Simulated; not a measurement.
# H2SO (triplet): one geometry, many settings at distance O1–H3 along a hydrogen transfer = 1.236 Å

Aim: run H2SO (triplet) at one geometry under a spread of methods and options, and see what each costs and gives.

Program: an electronic-structure code, Gaussian basis. Level of theory: the settings change from run to run. These are calculated values, not measurements.

11 further runs of the same task are left out: 11 that didn't finish.

**1. What is computed**

The geometry derives from fragments relaxed apart (PBE0/def2-TZVP) and kept rigid, so it is no stationary point. A hydrogen atom is moved between rigid fragments.

4 atoms, charge 0, spin multiplicity 3.

Atoms are counted from 1 here; the program's logs count them from 0.

Bond lengths: O1–H2 0.960 Å, O1–H3 1.236 Å, H3–S4 1.426 Å. Angles: H2–O1–H3 105.1°, O1–H3–S4 180.0°.

**2. MP2 on ROHF/def2-mTZVP**

in.yaml

```yaml
crystal:
  periodic: [false, false, false]
  atoms:
    - {symbol: O, position_ang: [-0.912173, -0.231644, 0.000000]}
    - {symbol: H, position_ang: [-1.161482, 0.694932, 0.000000]}
    - {symbol: H, position_ang: [0.323827, -0.231644, 0.000000]}
    - {symbol: S, position_ang: [1.749827, -0.231644, 0.000000]}
basis:
  gaussian: {orbitals: def2-mTZVP}
magnetization: {spin_polarized: false, initial_magnetization: 2}
correlation: {method: mp2, electrons: outside_noble_gas}
```

The run is started by

```console
$ dft run in.yaml --threads 1 --pin off --events-out ev --progress --plain --max-ram 2393MiB
```

The log of the run, cut to the lines that bear on the results:

```text
Functional definition: HF
  name "HF"
  cite "Fock, Z. Phys. 61, 126 (1930) doi:10.1007/BF01340294"
  parent pbe
[...]
476 factors; integrals over basis functions are off by at most 1.2e-3 eV
[...]
mean field -12883.48670372 eV, -473.4594036206 hartree, gradient 4.1e-6 eV, S^2 2.000000; 19 other end points of the search recorded, 0 dependent functions left out
[...]
6 core orbitals not correlated: weight in the atoms' cores, before any rotation towards them, 1.000 or more for the frozen orbitals, at most 0.000 for the correlated occupied ones
reference -12883.48670372 eV, -473.4594036206 hartree; 8, 6 occupied and 38, 40 virtual orbitals, 476 factors
second order -8.32370371 eV of doubles, -0.24463347 eV of singles
Total energy: -12892.05504090 eV, -473.7742842042 hartree
```

Run time: 4.7 s. Hardware: 1 thread of Arm Neoverse V2, shared host.

**3. CASSCF(14,8)/6-31G***

in.yaml, as its differences from that of step 2:

```diff
@@ -8,4 +8,5 @@
 basis:
-  gaussian: {orbitals: def2-mTZVP}
+  gaussian: {orbitals: "6-31G*"}
 magnetization: {spin_polarized: false, initial_magnetization: 2}
-correlation: {method: mp2, electrons: outside_noble_gas}
+correlation: {active_space: {window: {electrons: 14, orbitals: 8}}}
+output: {forces: true}
```

Launched as before.

The log of the run, cut to the lines that bear on the results:

```text
Functional definition: HF
  name "HF"
  cite "Fock, Z. Phys. 61, 126 (1930) doi:10.1007/BF01340294"
  parent pbe
[...]
355 factors; integrals over basis functions are off by at most 9.0e-4 eV
[...]
mean field -12881.87264426 eV, -473.4000880295 hartree, gradient 2.4e-6 eV, S^2 2.000000; 17 other end points of the search recorded, 0 dependent functions left out
reference -12881.87264426 eV, -473.4000880295 hartree; 14, 12 occupied and 24, 26 virtual orbitals, 355 factors
state -12881.89059511 eV, -473.4007477111 hartree
[...]
Total energy: -12881.89059511 eV, -473.4007477111 hartree
Atom 0 at    -0.912173    -0.231644     0.000000 Å, force    -1.822641     0.105794     0.000000 eV/Å
Atom 1 at    -1.161482     0.694932     0.000000 Å, force     0.126179    -0.022670    -0.000000 eV/Å
Atom 2 at     0.323827    -0.231644     0.000000 Å, force     1.282017    -0.233197     0.000000 eV/Å
Atom 3 at     1.749827    -0.231644     0.000000 Å, force     0.414445     0.150073     0.000000 eV/Å
Dipole moment:    -0.308762     0.366377     0.000000 e Å
```

Wall time 6 s (1 thread of Arm Neoverse V2, shared host).

From the report: 64 determinants; active occupations 2.00, 2.00, 2.00, 2.00, 2.00, 2.00, 1.00, 1.00.

**4. CASSCF(8,5)/def2-SVP**

in.yaml, as its differences from that of step 3:

```diff
@@ -8,5 +8,4 @@
 basis:
-  gaussian: {orbitals: "6-31G*"}
+  gaussian: {orbitals: def2-SVP}
 magnetization: {spin_polarized: false, initial_magnetization: 2}
-correlation: {active_space: {window: {electrons: 14, orbitals: 8}}}
-output: {forces: true}
+correlation: {active_space: {window: {electrons: 8, orbitals: 5}, states: [{multiplicity: 3, weights: [1, 1, 1, 0.5]}]}}
```

Same command.

The log of the run, cut to the lines that bear on the results:

```text
Functional definition: HF
  name "HF"
  cite "Fock, Z. Phys. 61, 126 (1930) doi:10.1007/BF01340294"
  parent pbe
[...]
674 factors; integrals over basis functions are off by at most 2.5e-7 eV
[...]
mean field -12877.53529478 eV, -473.2406933762 hartree, gradient 1.8e-6 eV, S^2 2.000000; 19 other end points of the search recorded, 0 dependent functions left out
reference -12877.53529478 eV, -473.2406933762 hartree; 14, 12 occupied and 28, 30 virtual orbitals, 674 factors
state -12877.48996360 eV, -473.2390274862 hartree
state -12877.43193115 eV, -473.2368948328 hartree
state -12876.96571396 eV, -473.2197616670 hartree
state -12876.91574349 eV, -473.2179252861 hartree
Total energy: -12877.24156584 eV, -473.2298990369 hartree
```

Run time: 3.1 s. Hardware: 1 thread of Arm Neoverse V2, shared host.

From the report: 25 determinants; active occupations (of the averaged states) 2.00, 1.63, 1.52, 1.44, 1.42.

**5. CISD/def2-SVPD**

in.yaml, as its differences from that of step 4:

```diff
@@ -8,4 +8,6 @@
 basis:
-  gaussian: {orbitals: def2-SVP}
+  gaussian: {orbitals: def2-SVPD, fitting: {mean_field: def2-universal-jkfit}}
 magnetization: {spin_polarized: false, initial_magnetization: 2}
-correlation: {active_space: {window: {electrons: 8, orbitals: 5}, states: [{multiplicity: 3, weights: [1, 1, 1, 0.5]}]}}
+correlation: {active_space: {ras: {orbitals: [6, 2, 52], electrons: 14, max_holes: 2, max_particles: 2}, fixed_orbitals: true}}
+scf: {lower_state_search: off}
+output: {forces: true}
```

The command is unchanged.

The log of the run, cut to the lines that bear on the results:

```text
Functional definition: HF
  name "HF"
  cite "Fock, Z. Phys. 61, 126 (1930) doi:10.1007/BF01340294"
  parent pbe
[...]
241 factors; integrals over basis functions are off by at most 1.9e-1 eV
[...]
mean field -12877.67767710 eV, -473.2459258301 hartree, gradient 8.5e-7 eV, S^2 2.000000; 0 other end points of the search recorded, 0 dependent functions left out
reference -12877.67767710 eV, -473.2459258301 hartree; 14, 12 occupied and 52, 54 virtual orbitals, 241 factors
state -12886.59548310 eV, -473.5736491558 hartree
[...]
Total energy: -12886.59548310 eV, -473.5736491558 hartree
Atom 0 at    -0.912173    -0.231644     0.000000 Å, force     2.416088     0.319228    -0.000000 eV/Å
Atom 1 at    -1.161482     0.694932     0.000000 Å, force    -0.246566    -0.036612     0.000000 eV/Å
Atom 2 at     0.323827    -0.231644     0.000000 Å, force    -6.682934    -0.360963     0.000000 eV/Å
Atom 3 at     1.749827    -0.231644     0.000000 Å, force     4.513413     0.078347    -0.000000 eV/Å
Dipole moment:     0.830621     0.248783     0.000000 e Å
Checks for a lower state left out: starts, cluster_reference, orbital_swaps, neighbouring_geometries, increment
```

Wall time 31 s (1 thread of Arm Neoverse V2, shared host); peak memory 0.49 GiB.

From the report: 423,912 determinants.

**6. All runs side by side**

```
                                        level         correlated  functions  energy (eV)   time
                       MP2 on ROHF/def2-mTZVP  outside noble gas         52  -12892.0550  4.7 s
                          CASSCF(14,8)/6-31G*                            38  -12881.8906    6 s
CASSCF(8,5)/def2-SVP (mean of several states)                            42  -12877.2416  3.1 s
                               CISD/def2-SVPD            valence         66  -12886.5955   31 s
```

**7. Summary of results**

| quantity | value |
| --- | --- |
| runs | 4 |
| quickest | CASSCF(8,5)/def2-SVP (mean of several states), 3.1 s |
| slowest | CISD/def2-SVPD, 31 s |

In words: Total energies in different bases, with other cores or another treatment of relativity can't be set against each other. CISD/def2-SVPD took 10 times as long as CASSCF(8,5)/def2-SVP (mean of several states); the jobs differ in more than the method.
